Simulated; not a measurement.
Ni (fcc (Cu type)): measured values beside static-lattice DFT from the program (plane waves, PAW), each functional on its own relaxed cell.

Basis and source of the measured values:
- a, V: static lattice; 0 K; static lattice: zero-point anharmonic expansion removed; as given in Daniel Mejia-Rodriguez, S. B. Trickey, Physical review. B. (2018), arXiv:1807.09216
- B₀: static lattice; 0 K; 0 K value with the zero-point phonon effect removed; as given in Daniel Mejia-Rodriguez, S. B. Trickey, Physical review. B. (2018), arXiv:1807.09216
- C11, C12, C44: 0 K or low temperature; 0 K; low-temperature values given for 0 K; zero-point effects included; as given in Changle Li, Song Lu, Levente Vitos, Scripta Materialia (2021), arXiv:2102.01972

| quantity | measured | LDA | PBE | PBE+D3(BJ) | PBEsol | r²SCAN | r²SCAN+D4 |
|---|---|---|---|---|---|---|---|
| a (Å) | 3.508 | 3.424 | 3.519 | 3.478 | 3.463 | 3.479 | 3.468 |
| V (Å³/atom) | 10.79 | 10.04 | 10.89 | 10.52 | 10.38 | 10.52 | 10.43 |
| B₀ (GPa) | 192 | 255 | 200 | 218 | 231 | 216 | 223 |
| C11 (GPa) | 261 | 347 | 277 | 306 | 319 | 309 | 318 |
| C12 (GPa) | 151 | 208 | 159 | 176 | 186 | 173 | 179 |
| C44 (GPa) | 132 | 160 | 132 | 150 | 152 | 147 | 151 |

Errors where the measurement is reduced to the static lattice: a: LDA -2.4 %, PBE 0.3 %, PBE+D3(BJ) -0.8 %, PBEsol -1.3 %, r²SCAN -0.8 %, r²SCAN+D4 -1.1 %; V: LDA -7.0 %, PBE 0.9 %, PBE+D3(BJ) -2.5 %, PBEsol -3.8 %, r²SCAN -2.5 %, r²SCAN+D4 -3.4 %; B₀: LDA 32.6 %, PBE 3.7 %, PBE+D3(BJ) 13.0 %, PBEsol 20.1 %, r²SCAN 12.4 %, r²SCAN+D4 15.8 %.

Where the basis is not the static lattice, differences also hold thermal and zero-point effects, which the calculations leave out.

Spin orders computed, not proven ground states: Ni, fcc (Cu type) with LDA ferromagnetic; Ni, fcc (Cu type) with PBE ferromagnetic; Ni, fcc (Cu type) with PBE+D3(BJ) ferromagnetic; Ni, fcc (Cu type) with PBEsol ferromagnetic; Ni, fcc (Cu type) with r²SCAN ferromagnetic; Ni, fcc (Cu type) with r²SCAN+D4 ferromagnetic. All cells were relaxed under the symmetry of their starts (and spin orders); stability against distortions was not tested throughout.

Potentials: the later of the program's two PAW sets.

The program is a plane-wave DFT code.
